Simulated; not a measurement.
Zinc-blende AlP, Born effective charge (magnitude)

Reference value: 2.28 e (measured, temperature not stated, no zero-point or thermal correction, transverse charge, magnitude, sources range from 2.15 to 2.28; as tabulated in Bennetto and Vanderbilt (1996), arXiv:mtrl-th/9601002).

```json
[
 {"level (code)": "LDA", "value (e)": "2.22", "cell (Å³/atom)": "20.05", "difference (%)": "-2.6"},
 {"level (code)": "PBE", "value (e)": "2.25", "cell (Å³/atom)": "20.88", "difference (%)": "-1.3"},
 {"level (code)": "PBEsol", "value (e)": "2.23", "cell (Å³/atom)": "20.46", "difference (%)": "-2.2"}
]
```

With a margin of 5.7 % (twice that across the reference) picked here for doubts on the reference and the settings, and for temperature and zero-point motion, these levels can't be ranked. Within 10 %: LDA, PBE, PBEsol.

The measured value isn't corrected to a static lattice, so vibrations enter the comparison.  Each level is taken at its own relaxed cell. The program's density-functional and Hartree–Fock values are scalar-relativistic unless marked +SOC, with PAW data made under PBE.

Differences are worked out from the printed values.

The program is an electronic-structure code.
